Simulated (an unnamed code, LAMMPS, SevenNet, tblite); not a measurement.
How well does each level of theory give the elastic constant C13 of wurtzite ZnS (high-temperature phase)?

Reference value: 50.9 GPa (measured, temperature not stated, not corrected to a static lattice; as tabulated in Grünwald et al. (2012), arXiv:1201.2992).

```tsv
level (code)	value (GPa)	cell (Å³/atom)	difference (%)
ionic model hamad2002 (shell model, LAMMPS)	58.9	19.83	+15.7
GFN2-xTB (tblite)	26.5	20.99	-48
SevenNet-0	43.1	20.26	-15.3
LDA (unnamed code)	51.1	18.58	+0.4
PBE (unnamed code)	38.5	20.18	-24
PBEsol (unnamed code)	46.2	19.22	-9.2
r²SCAN (unnamed code)	44.8	19.59	-12.0
HSE06 (unnamed code)	43.1	19.98	-15.3
PBE0 (unnamed code)	43.8	19.92	-13.9
```

The reference's temperature isn't stated, so close values are not ranked against it. Off by more than 25 %, or 35 % on the side where a correction would as a rule narrow the miss (bounds picked here): GFN2-xTB (-48 %).

The reference isn't brought to a static lattice, while the calculations are for one, so the differences are not the levels' errors alone.  GFN2-xTB: the method was fitted mainly to molecules. GFN2-xTB: the run uses a supercell at the zone centre in place of a k mesh. Each level is taken at its own relaxed cell. Cutoffs and k meshes differ between the levels. The unnamed code's density-functional and Hartree–Fock values are scalar-relativistic unless marked +SOC, with PAW data made under PBE.

Empirical potentials (ionic model hamad2002) are fitted to chosen data: where that held the value shown, agreement is built in, and what lay outside the fit can be far off. Machine-learned potentials (SevenNet-0) are trained on DFT data: a solid inside that data is no test of them.

Differences are worked out from the printed values.

The unnamed code is a program for electronic structure.
